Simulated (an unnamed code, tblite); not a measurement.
# The cluster HgS2: spin states and exact exchange, part 2 of 3

Aim: set other spin states of the cluster HgS2 against its singlet, on many levels of theory.

unnamed code, Gaussian basis; as each input shows. Earlier steps stand in the parts before.

### 17 Relaxing the quintet

Input file in.yaml:

```yaml
crystal:
  periodic: [false, false, false]
  atoms:
    - {symbol: Hg, position_ang: [0.000080, 0.000140, 0.000174]}
    - {symbol: S, position_ang: [2.085742, -0.405593, -0.666213]}
    - {symbol: S, position_ang: [-2.085822, 0.405453, 0.666039]}
basis:
  gaussian: {orbitals: def2-TZVP}
magnetization: {spin_polarized: true, initial_magnetization: 4}
hamiltonian: {xc: pbe0, dispersion: d4}
scf: {lower_state_search: "off"}
output: {orbitals: {seedname: orbitals}}
relax: {f_tol: 0.02, max_steps: 100}
```

Launch:

```
$ dft run in.yaml --threads 2 --pin off --events-out ev --progress --plain --max-ram 4352MiB
```

What it wrote:

```text
Functional definition: PBE0
  name "PBE0"
  cite "Adamo & Barone, J. Chem. Phys. 110, 6158 (1999) doi:10.1063/1.478522"
  cite "Perdew, Burke & Ernzerhof, Phys. Rev. Lett. 77, 3865 (1996) doi:10.1103/PhysRevLett.77.3865"
  parent pbe
  parameter a = 0.25
  parameter kappa = 0.804
  parameter beta = 0.06672455060314922
  exchange = (1 - a)*pbe_x(kappa = kappa, mu = beta*pi^2/3) + a*exact_x
  correlation = pbe_c(beta = beta)
these checks for a lower state are left out or cut short: stability, starts, cluster_reference, orbital_swaps, neighbouring_geometries, increment
986 factors; their error is unknown
mean field evaluation 1: about -25833.6951 eV, gradient 1.5e1 eV
mean field evaluation 2: about -25833.0746 eV, gradient 2.1e1 eV
mean field evaluation 4: about -25834.7421 eV, gradient 6.7e-1 eV
mean field evaluation 8: about -25834.8269 eV, gradient 1.5e-2 eV
mean field evaluation 16: about -25834.8269 eV, gradient 3.7e-5 eV
mean field -25834.82688630 eV, -949.4123765970 hartree, gradient 2.4e-6 eV, S^2 6.019975; 0 other end points of the search recorded, 0 dependent functions left out
the calculation of the forces begins
reference -25834.82691325 eV, -949.4123775872 hartree; 28, 24 occupied and 89, 93 virtual orbitals, 986 factors
relax step   1: F+E_penalty+E_count = -25834.90530376 eV  Δ(F+E_penalty+E_count) = +0.000e0 eV  max|allowed force component| = 4.435e0 eV/Å  Δτ_max = 0.0000 Å  (17 SCF iters, accepted)
these checks for a lower state are left out or cut short: stability, starts, cluster_reference, orbital_swaps, neighbouring_geometries, increment
986 factors; their error is unknown
mean field -25836.04530976 eV, -949.4571528330 hartree, gradient 1.6e-6 eV, S^2 6.020131; 0 other end points of the search recorded, 0 dependent functions left out
the calculation of the forces begins
reference -25836.04533705 eV, -949.4571538359 hartree; 28, 24 occupied and 89, 93 virtual orbitals, 986 factors
relax step   2: F+E_penalty+E_count = -25836.11905951 eV  Δ(F+E_penalty+E_count) = -1.214e0 eV  max|allowed force component| = 1.700e0 eV/Å  Δτ_max = 0.1950 Å  (28 SCF iters, accepted)
these checks for a lower state are left out or cut short: stability, starts, cluster_reference, orbital_swaps, neighbouring_geometries, increment
986 factors; their error is unknown
mean field evaluation 32: about -25836.3392 eV, gradient 4.6e-1 eV
mean field -25836.42499523 eV, -949.4711060168 hartree, gradient 1.6e-6 eV, S^2 6.020142; 0 other end points of the search recorded, 0 dependent functions left out
the calculation of the forces begins
reference -25836.42502304 eV, -949.4711070387 hartree; 28, 24 occupied and 89, 93 virtual orbitals, 986 factors
relax step   3: F+E_penalty+E_count = -25836.49540119 eV  Δ(F+E_penalty+E_count) = -3.763e-1 eV  max|allowed force component| = 4.071e-1 eV/Å  Δτ_max = 0.1794 Å  (30 SCF iters, accepted)
[... from here on, the SCF cycles and remarks between the steps are left out ...]
relax step   4: F+E_penalty+E_count = -25836.53305828 eV  Δ(F+E_penalty+E_count) = -3.766e-2 eV  max|allowed force component| = 7.002e-2 eV/Å  Δτ_max = 0.1176 Å  (35 SCF iters, accepted)
relax step   5: F+E_penalty+E_count = -25836.53459979 eV  Δ(F+E_penalty+E_count) = -1.542e-3 eV  max|allowed force component| = 1.378e-2 eV/Å  Δτ_max = 0.0172 Å  (31 SCF iters, accepted)
relax step   6: F+E_penalty+E_count = -25836.53466001 eV  Δ(F+E_penalty+E_count) = -6.022e-5 eV  max|allowed force component| = 1.590e-3 eV/Å  Δτ_max = 0.0042 Å  (34 SCF iters, accepted)
relax step   7: F+E_penalty+E_count = -25836.53466541 eV  Δ(F+E_penalty+E_count) = -5.392e-6 eV  max|allowed force component| = 2.077e-3 eV/Å  Δτ_max = 0.0015 Å  (25 SCF iters, accepted)
relax step   8: F+E_penalty+E_count = -25836.53470695 eV  Δ(F+E_penalty+E_count) = -4.154e-5 eV  max|allowed force component| = 4.392e-3 eV/Å  Δτ_max = 0.0068 Å  (32 SCF iters, accepted)
relax step   9: F+E_penalty+E_count = -25836.53487710 eV  Δ(F+E_penalty+E_count) = -1.701e-4 eV  max|allowed force component| = 9.336e-3 eV/Å  Δτ_max = 0.0137 Å  (35 SCF iters, accepted)
relax step  10: F+E_penalty+E_count = -25836.53555788 eV  Δ(F+E_penalty+E_count) = -6.808e-4 eV  max|allowed force component| = 1.972e-2 eV/Å  Δτ_max = 0.0272 Å  (36 SCF iters, accepted)
relax step  11: F+E_penalty+E_count = -25836.53826508 eV  Δ(F+E_penalty+E_count) = -2.707e-3 eV  max|allowed force component| = 4.152e-2 eV/Å  Δτ_max = 0.0547 Å  (37 SCF iters, accepted)
relax step  12: F+E_penalty+E_count = -25836.56230650 eV  Δ(F+E_penalty+E_count) = -2.404e-2 eV  max|allowed force component| = 2.476e-1 eV/Å  Δτ_max = 0.1686 Å  (51 SCF iters, accepted)
relax step  13: F+E_penalty+E_count = -25836.58035215 eV  Δ(F+E_penalty+E_count) = -1.805e-2 eV  max|allowed force component| = 2.872e-1 eV/Å  Δτ_max = 0.0776 Å  (37 SCF iters, accepted)
relax step  14: F+E_penalty+E_count = -25836.63873736 eV  Δ(F+E_penalty+E_count) = -5.839e-2 eV  max|allowed force component| = 2.769e-1 eV/Å  Δτ_max = 0.2000 Å  (45 SCF iters, accepted)
relax step  15: F+E_penalty+E_count = -25836.70366663 eV  Δ(F+E_penalty+E_count) = -6.493e-2 eV  max|allowed force component| = 2.829e-1 eV/Å  Δτ_max = 0.1975 Å  (41 SCF iters, accepted)
relax step  16: F+E_penalty+E_count = -25836.74340287 eV  Δ(F+E_penalty+E_count) = -3.974e-2 eV  max|allowed force component| = 1.028e-1 eV/Å  Δτ_max = 0.1945 Å  (36 SCF iters, accepted)
relax step  17: F+E_penalty+E_count = -25836.75610711 eV  Δ(F+E_penalty+E_count) = -1.270e-2 eV  max|allowed force component| = 3.215e-2 eV/Å  Δτ_max = 0.1401 Å  (33 SCF iters, accepted)
relax step  18: F+E_penalty+E_count = -25836.76496281 eV  Δ(F+E_penalty+E_count) = -8.856e-3 eV  max|allowed force component| = 1.109e-1 eV/Å  Δτ_max = 0.1887 Å  (35 SCF iters, accepted)
relax step  19: F+E_penalty+E_count = -25836.77089352 eV  Δ(F+E_penalty+E_count) = -5.931e-3 eV  max|allowed force component| = 9.613e-2 eV/Å  Δτ_max = 0.1154 Å  (36 SCF iters, accepted)
relax step  20: F+E_penalty+E_count = -25836.79073047 eV  Δ(F+E_penalty+E_count) = -1.984e-2 eV  max|allowed force component| = 8.487e-2 eV/Å  Δτ_max = 0.1942 Å  (38 SCF iters, accepted)
relax step  21: F+E_penalty+E_count = -25836.79535908 eV  Δ(F+E_penalty+E_count) = -4.629e-3 eV  max|allowed force component| = 1.367e-1 eV/Å  Δτ_max = 0.0415 Å  (33 SCF iters, accepted)
relax step  22: F+E_penalty+E_count = -25836.80616220 eV  Δ(F+E_penalty+E_count) = -1.080e-2 eV  max|allowed force component| = 1.122e-1 eV/Å  Δτ_max = 0.0603 Å  (32 SCF iters, accepted)
relax step  23: F+E_penalty+E_count = -25836.85327367 eV  Δ(F+E_penalty+E_count) = -4.711e-2 eV  max|allowed force component| = 1.835e-1 eV/Å  Δτ_max = 0.1956 Å  (37 SCF iters, accepted)
relax step  24: F+E_penalty+E_count = -25836.92698946 eV  Δ(F+E_penalty+E_count) = -7.372e-2 eV  max|allowed force component| = 2.535e-1 eV/Å  Δτ_max = 0.1952 Å  (33 SCF iters, accepted)
relax step  25: F+E_penalty+E_count = -25837.01768559 eV  Δ(F+E_penalty+E_count) = -9.070e-2 eV  max|allowed force component| = 2.341e-1 eV/Å  Δτ_max = 0.1955 Å  (34 SCF iters, accepted)
relax step  26: F+E_penalty+E_count = -25837.09047592 eV  Δ(F+E_penalty+E_count) = -7.279e-2 eV  max|allowed force component| = 1.556e-1 eV/Å  Δτ_max = 0.1979 Å  (33 SCF iters, accepted)
relax step  27: F+E_penalty+E_count = -25837.09479779 eV  Δ(F+E_penalty+E_count) = -4.322e-3 eV  max|allowed force component| = 1.004e-1 eV/Å  Δτ_max = 0.0526 Å  (26 SCF iters, accepted)
these checks for a lower state are left out or cut short: stability, starts, cluster_reference, orbital_swaps, neighbouring_geometries, increment
986 factors; their error is unknown
mean field -25837.00118720 eV, -949.4922806811 hartree, gradient 1.9e-6 eV, S^2 6.016974; 0 other end points of the search recorded, 0 dependent functions left out
the calculation of the forces begins
reference -25837.00121450 eV, -949.4922816844 hartree; 28, 24 occupied and 89, 93 virtual orbitals, 986 factors
relax step  28: F+E_penalty+E_count = -25837.09660467 eV  Δ(F+E_penalty+E_count) = -1.807e-3 eV  max|allowed force component| = 1.726e-3 eV/Å  Δτ_max = 0.0181 Å  (30 SCF iters, accepted)
Total energy: -25837.09663197 eV, -949.4957882118 hartree
Atom 0 at     0.384959     0.889235     1.113809 Å, force     0.000200     0.000928     0.001177 eV/Å
Atom 1 at     1.241190    -0.634340    -0.900577 Å, force     0.001527    -0.000773    -0.001099 eV/Å
Atom 2 at    -1.626149    -0.254895    -0.213232 Å, force    -0.001726    -0.000155    -0.000078 eV/Å
Dipole moment:     0.079786     0.184151     0.230654 e Å
Checks for a lower state left out: stability, starts, cluster_reference, orbital_swaps, neighbouring_geometries, increment
```

Run time: 70 s. Hardware: 2 threads of Arm Neoverse V2, shared host.

Relaxation path:

```
step  energy from step 1 (eV)  largest force component (eV/Å)
   1                   0.0000                          4.4347
   2                  -1.2138                          1.6997
   3                  -1.5901                          0.4071
   4                  -1.6278                          0.0700
   5                  -1.6293                          0.0138
   6                  -1.6294                          0.0016
   7                  -1.6294                          0.0021
   8                  -1.6294                          0.0044
   9                  -1.6296                          0.0093
  10                  -1.6303                          0.0197
  11                  -1.6330                          0.0415
  12                  -1.6570                          0.2476
  13                  -1.6750                          0.2872
  14                  -1.7334                          0.2769
  15                  -1.7984                          0.2829
  16                  -1.8381                          0.1028
  17                  -1.8508                          0.0321
  18                  -1.8597                          0.1109
  19                  -1.8656                          0.0961
  20                  -1.8854                          0.0849
  21                  -1.8901                          0.1367
  22                  -1.9009                          0.1122
  23                  -1.9480                          0.1835
  24                  -2.0217                          0.2535
  25                  -2.1124                          0.2341
  26                  -2.1852                          0.1556
  27                  -2.1895                          0.1004
  28                  -2.1913                          0.0017
```

The force was under the threshold of 0.02 eV/Å already at step 5, but the program went on to step 28.

Distances of close pairs at the start and the end, largest changes first:

```
  bond  before (Å)  after (Å)  change (Å)
Hg1–S3       2.227      2.667      +0.441
Hg1–S2       2.227      2.667      +0.440
```

### 18 Quintet, GFN1-xTB

Tight binding, by tblite at 300 K electronic temperature and without a spin-polarisation term:

```python
tblite.interface.Calculator('GFN1-xTB', numbers, positions, charge=0, uhf=4).singlepoint()
```

Energy -219.1003 eV.

### 19 Quintet, GFN2-xTB

Tight binding, by tblite at 300 K electronic temperature and without a spin-polarisation term:

```python
tblite.interface.Calculator('GFN2-xTB', numbers, positions, charge=0, uhf=4).singlepoint()
```

Energy -194.9159 eV.

### 20 Quintet, PBE0-D4/def2-TZVP

Input file in.yaml:

```yaml
crystal:
  periodic: [false, false, false]
  atoms:
    - {symbol: Hg, position_ang: [0.384959, 0.889235, 1.113809]}
    - {symbol: S, position_ang: [1.241190, -0.634340, -0.900577]}
    - {symbol: S, position_ang: [-1.626149, -0.254895, -0.213232]}
basis:
  gaussian: {orbitals: def2-TZVP, initial_orbitals: start.molden}
magnetization: {spin_polarized: true, initial_magnetization: 4}
hamiltonian: {xc: pbe0, dispersion: d4}
output: {orbitals: {seedname: orbitals}}
```

Same command.

What it wrote, shortened:

```text
Functional definition: PBE0
  name "PBE0"
  cite "Adamo & Barone, J. Chem. Phys. 110, 6158 (1999) doi:10.1063/1.478522"
  cite "Perdew, Burke & Ernzerhof, Phys. Rev. Lett. 77, 3865 (1996) doi:10.1103/PhysRevLett.77.3865"
  parent pbe
[...]
986 factors; their error is unknown
[...]
mean field -25837.03324143 eV, -949.4934586524 hartree, gradient 9.5e-6 eV, S^2 6.020109; 10 other end points of the search recorded, 0 dependent functions left out
reference -25837.03326871 eV, -949.4934596548 hartree; 28, 24 occupied and 89, 93 virtual orbitals, 986 factors
Total energy: -25837.12868618 eV, -949.4969661824 hartree
```

Run time: 22 s. Hardware: 2 threads of Arm Neoverse V2, shared host.

Report: HOMO -6.71 eV, LUMO -4.68 eV (over both spins); ⟨S²⟩ 6.020 (pure: 6.00); the next solution that the search met lies 0.028 eV higher.

### 21 Quintet, PBE-D4/def2-TZVP

Edit in.yaml of step 20 so:

```diff
@@ -9,3 +9,4 @@
 magnetization: {spin_polarized: true, initial_magnetization: 4}
-hamiltonian: {xc: pbe0, dispersion: d4}
+hamiltonian: {xc: pbe, dispersion: d4}
+scf: {omitted_lower_state_checks: [starts]}
 output: {orbitals: {seedname: orbitals}}
```

Same command.

What it wrote, shortened:

```text
Functional definition: PBE
  name "PBE"
  cite "Perdew, Burke & Ernzerhof, Phys. Rev. Lett. 77, 3865 (1996) doi:10.1103/PhysRevLett.77.3865"
  parent pbe
[...]
912 factors; their error is unknown
[...]
mean field -25836.81741933 eV, -949.4855273366 hartree, gradient 7.5e-6 eV, S^2 6.009285; 0 other end points of the search recorded, 0 dependent functions left out
reference -25836.81745618 eV, -949.4855286906 hartree; 28, 24 occupied and 89, 93 virtual orbitals, 912 factors
Total energy: -25836.93019147 eV, -949.4896716361 hartree
Checks for a lower state left out: starts
```

It took 3.3 s on 2 threads of Arm Neoverse V2, shared host.

From the report: HOMO -5.92 eV, LUMO -5.72 eV (over both spins); ⟨S²⟩ 6.009 (pure: 6.00).

### 22 Quintet, r2SCAN-D4/def2-TZVP

Edit in.yaml of step 21 so:

```diff
@@ -9,3 +9,3 @@
 magnetization: {spin_polarized: true, initial_magnetization: 4}
-hamiltonian: {xc: pbe, dispersion: d4}
+hamiltonian: {xc: r2scan, dispersion: d4}
 scf: {omitted_lower_state_checks: [starts]}
```

Launched as before.

What it wrote, shortened:

```text
Functional definition: r2SCAN
  name "r2SCAN"
  cite "Furness, Kaplan, Ning, Perdew & Sun, J. Phys. Chem. Lett. 11, 8208 (2020) doi:10.1021/acs.jpclett.0c02405"
  cite "Furness, Kaplan, Ning, Perdew & Sun, J. Phys. Chem. Lett. 11, 9248 (2020) doi:10.1021/acs.jpclett.0c03077"
  parent r2scan
[...]
912 factors; their error is unknown
[...]
mean field -25845.33192438 eV, -949.7984296258 hartree, gradient 2.1e-6 eV, S^2 6.022416; 0 other end points of the search recorded, 0 dependent functions left out
reference -25845.33194047 eV, -949.7984302171 hartree; 28, 24 occupied and 89, 93 virtual orbitals, 912 factors
Total energy: -25845.35346052 eV, -949.7992210643 hartree
Checks for a lower state left out: starts
```

Wall time 16 s (2 threads of Arm Neoverse V2, shared host).

From the report: HOMO -6.32 eV, LUMO -5.56 eV (over both spins); ⟨S²⟩ 6.022 (pure: 6.00).

### 23 Quintet, LC-ωPBE/def2-TZVP

Edit in.yaml of step 22 so:

```diff
@@ -9,3 +9,3 @@
 magnetization: {spin_polarized: true, initial_magnetization: 4}
-hamiltonian: {xc: r2scan, dispersion: d4}
+hamiltonian: {xc: {name: LC-wPBE}}
 scf: {omitted_lower_state_checks: [starts]}
```

The command is unchanged.

What it wrote, shortened:

```text
Functional definition: LC-wPBE
  name "LC-wPBE"
  cite "Vydrov & Scuseria, J. Chem. Phys. 125, 234109 (2006) doi:10.1063/1.2409292"
  cite "Heyd & Scuseria, J. Chem. Phys. 120, 7274 (2004) doi:10.1063/1.1668634"
  cite "Ernzerhof & Perdew, J. Chem. Phys. 109, 3313 (1998) doi:10.1063/1.476928"
  cite "Perdew, Burke & Ernzerhof, Phys. Rev. Lett. 77, 3865 (1996) doi:10.1103/PhysRevLett.77.3865"
  parent pbe
[...]
912 factors; their error is unknown
236 factors; integrals over basis functions are off by at most 1.2e-4 eV
[...]
mean field -25838.41326257 eV, -949.5441734941 hartree, gradient 8.0e-6 eV, S^2 6.031725; 0 other end points of the search recorded, 0 dependent functions left out
reference -25838.41326258 eV, -949.5441734943 hartree; 28, 24 occupied and 89, 93 virtual orbitals, 912 factors
Total energy: -25838.41326258 eV, -949.5441734943 hartree
Checks for a lower state left out: starts
```

It took 8.5 s on 2 threads of Arm Neoverse V2, shared host.

HOMO -8.94 eV, LUMO -2.13 eV (over both spins); ⟨S²⟩ 6.032 (pure: 6.00).

### 24 Quintet, r2SCAN0-D4/def2-TZVP

Edit in.yaml of step 23 so:

```diff
@@ -9,3 +9,3 @@
 magnetization: {spin_polarized: true, initial_magnetization: 4}
-hamiltonian: {xc: {name: LC-wPBE}}
+hamiltonian: {xc: {name: r2SCAN0}, dispersion: d4}
 scf: {omitted_lower_state_checks: [starts]}
```

Same command.

What it wrote, shortened:

```text
Functional definition: r2SCAN0
  name "r2SCAN0"
  cite "Bursch, Neugebauer, Ehlert & Grimme, J. Chem. Phys. 156, 134105 (2022) doi:10.1063/5.0086040"
  cite "Furness, Kaplan, Ning, Perdew & Sun, J. Phys. Chem. Lett. 11, 8208 (2020) doi:10.1021/acs.jpclett.0c02405"
  cite "Furness, Kaplan, Ning, Perdew & Sun, J. Phys. Chem. Lett. 11, 9248 (2020) doi:10.1021/acs.jpclett.0c03077"
  parent r2scan
[...]
986 factors; their error is unknown
[...]
mean field -25843.30543900 eV, -949.7239576618 hartree, gradient 3.3e-6 eV, S^2 6.029821; 0 other end points of the search recorded, 0 dependent functions left out
reference -25843.30545138 eV, -949.7239581165 hartree; 28, 24 occupied and 89, 93 virtual orbitals, 986 factors
Total energy: -25843.33341272 eV, -949.7249856770 hartree
Checks for a lower state left out: starts
```

Wall time 16 s (2 threads of Arm Neoverse V2, shared host).

HOMO -6.95 eV, LUMO -4.43 eV (over both spins); ⟨S²⟩ 6.030 (pure: 6.00).

### 25 Quintet, ωB97M-V/def2-TZVP

Edit in.yaml of step 24 so:

```diff
@@ -9,3 +9,3 @@
 magnetization: {spin_polarized: true, initial_magnetization: 4}
-hamiltonian: {xc: {name: r2SCAN0}, dispersion: d4}
+hamiltonian: {xc: {name: wB97M-V}}
 scf: {omitted_lower_state_checks: [starts]}
```

Launched as before.

What it wrote, shortened:

```text
Functional definition: wB97M-V
  name "wB97M-V"
  cite "Mardirossian & Head-Gordon, J. Chem. Phys. 144, 214110 (2016) doi:10.1063/1.4952647"
  cite "Becke, J. Chem. Phys. 107, 8554 (1997) doi:10.1063/1.475007"
  cite "Vydrov & Van Voorhis, J. Chem. Phys. 133, 244103 (2010) doi:10.1063/1.3521275"
  # Of w^i u^j: cxij and so on, Table III.
[...]
  gx(w, u) = 1 - cx + cx01*u + cx10*w
[...]
918 factors; their error is unknown
169 factors; integrals over basis functions are off by at most 5.6e-5 eV
[...]
mean field -25840.93210626 eV, -949.6367392920 hartree, gradient 6.3e-6 eV, S^2 6.022683; 0 other end points of the search recorded, 0 dependent functions left out
reference -25840.93214862 eV, -949.6367408488 hartree; 28, 24 occupied and 89, 93 virtual orbitals, 918 factors
Total energy: -25840.93214862 eV, -949.6367408488 hartree
Checks for a lower state left out: starts
```

Wall time 35 s (2 threads of Arm Neoverse V2, shared host); peak memory 0.62 GiB.

Report: HOMO -8.56 eV, LUMO -2.80 eV (over both spins); ⟨S²⟩ 6.023 (pure: 6.00).

### 26 Quintet, HSE06-D4/def2-TZVP

Edit in.yaml of step 25 so:

```diff
@@ -9,3 +9,3 @@
 magnetization: {spin_polarized: true, initial_magnetization: 4}
-hamiltonian: {xc: {name: wB97M-V}}
+hamiltonian: {xc: hse06, dispersion: d4}
 scf: {omitted_lower_state_checks: [starts]}
```

Same command.

What it wrote, shortened:

```text
Functional definition: HSE06
  name "HSE06"
  cite "Heyd, Scuseria & Ernzerhof, J. Chem. Phys. 118, 8207 (2003) doi:10.1063/1.1564060"
  cite "Krukau, Vydrov, Izmaylov & Scuseria, J. Chem. Phys. 125, 224106 (2006) doi:10.1063/1.2404663"
  cite "Heyd & Scuseria, J. Chem. Phys. 120, 7274 (2004) doi:10.1063/1.1668634"
  cite "Ernzerhof & Perdew, J. Chem. Phys. 109, 3313 (1998) doi:10.1063/1.476928"
[...]
986 factors; their error is unknown
62 factors; integrals over basis functions are off by at most 1.8e-5 eV
[...]
mean field -25836.64514046 eV, -949.4791962048 hartree, gradient 8.3e-6 eV, S^2 6.019775; 0 other end points of the search recorded, 0 dependent functions left out
reference -25836.64517679 eV, -949.4791975398 hartree; 28, 24 occupied and 89, 93 virtual orbitals, 986 factors
Total energy: -25836.73660584 eV, -949.4825574955 hartree
Checks for a lower state left out: starts
```

Run time: 7 s. Hardware: 2 threads of Arm Neoverse V2, shared host.

HOMO -6.35 eV, LUMO -5.08 eV (over both spins); ⟨S²⟩ 6.020 (pure: 6.00).

### 27 Quintet, B97M-V/def2-TZVP

Edit in.yaml of step 26 so:

```diff
@@ -9,3 +9,3 @@
 magnetization: {spin_polarized: true, initial_magnetization: 4}
-hamiltonian: {xc: hse06, dispersion: d4}
+hamiltonian: {xc: {name: B97M-V}}
 scf: {omitted_lower_state_checks: [starts]}
```

The command is unchanged.

What it wrote, shortened:

```text
Functional definition: B97M-V
  name "B97M-V"
  cite "Mardirossian & Head-Gordon, J. Chem. Phys. 142, 074111 (2015) doi:10.1063/1.4907719"
  cite "Becke, J. Chem. Phys. 107, 8554 (1997) doi:10.1063/1.475007"
  cite "Vydrov & Van Voorhis, J. Chem. Phys. 133, 244103 (2010) doi:10.1063/1.3521275"
  # Of w^i u^j: cxij and so on, Table III.
[...]
  gx(w, u) = cx00 + cx01*u + cx02*u^2 + (cx10 + cx11*u)*w
[...]
      + integral(e_c_pw_mod_opposite_spin*gos(b97_w_opposite, b97_u_opposite)) + vv10(b, c)
[...]
912 factors; their error is unknown
[...]
mean field -25838.80200241 eV, -949.5584594197 hartree, gradient 7.5e-6 eV, S^2 6.014691; 0 other end points of the search recorded, 0 dependent functions left out
reference -25838.80205756 eV, -949.5584614463 hartree; 28, 24 occupied and 89, 93 virtual orbitals, 912 factors
Total energy: -25838.80205756 eV, -949.5584614463 hartree
Checks for a lower state left out: starts
```

Run time: 14 s. Hardware: 2 threads of Arm Neoverse V2, shared host.

Report: HOMO -5.75 eV, LUMO -5.46 eV (over both spins); ⟨S²⟩ 6.015 (pure: 6.00).

(Continued in part 3 of 3.)
